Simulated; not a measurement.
We consider rock-salt BaSe, described by PBE-D3(BJ) (plane waves, PAW).

Run with plane-wave cutoff 520 eV, 10×10×10 k mesh, Fermi–Dirac smearing 0.01 eV, scalar-relativistic PAW data made under PBE.

Results at a series of volumes:

```
V (Å³/atom)  E − E_lowest (meV/atom)  P (GPa)
-----------  -----------------------  -------
33.441                         17.44    2.769
34.153                          7.46    1.743
34.864                          1.80    0.824
35.576                          0.00    0.000
36.287                          1.67   -0.738
36.999                          6.44   -1.400
37.710                         14.00   -1.993
```

### Question
Fit the third-order Birch–Murnaghan equation and give B0 and B′.

### Answer
V0 = 35.576 Å³/atom, B0 = 39.0 GPa, B′ = 4.5 (fit to the energies at full precision).

Measured, for comparison: equilibrium volume per atom 35.85 Å³/atom (room temperature, not corrected to a static lattice; as tabulated in Lucero et al. (2012), arXiv:1111.4515). Computed (rounded) less measured: equilibrium volume per atom -0.8 %. A static lattice is as a rule a little smaller and stiffer than an uncorrected measurement, which narrows the difference in the equilibrium volume per atom and would widen misses of the other sign.

Spin–orbit coupling is not included.

The program is an electronic-structure code.
